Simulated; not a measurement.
YN (rock salt): measured values beside static-lattice DFT from the program (plane waves, PAW), each functional on its own relaxed cell.

Basis and source of the measured values:
- a, V: temperature not stated; as given in G. Soto, M.G. Moreno-Armenta, A. Reyes-Serrato, Computational Materials Science (2007), arXiv:cond-mat/0703568
- ΔH_f: room temperature; 298 K; as given in Rico Friedrich, Stefano Curtarolo, The Journal of Chemical Physics (2024), arXiv:2310.18187

```json
[
 {"quantity": "a (Å)", "measured": "4.877", "PBE": "4.906", "r²SCAN": "4.896"},
 {"quantity": "V (Å³/atom)", "measured": "14.50", "PBE": "14.76", "r²SCAN": "14.67"},
 {"quantity": "ΔH_f (eV/atom)", "measured": "-1.55", "PBE": "-1.69", "r²SCAN": "-1.97"}
]
```

Where the basis is not the static lattice, differences also hold thermal and zero-point effects, which the calculations leave out.

All cells were relaxed under the symmetry of their starts (and spin orders); stability against distortions was not tested throughout. Rows with no word on spin ran without spin polarisation. Spin–orbit coupling is left out wherever it is not named.

Potentials: the later of the program's two PAW sets.

The program is a plane-wave DFT code.

Formation energies count from the lowest solids of the elements computed at the same level, not from gases.
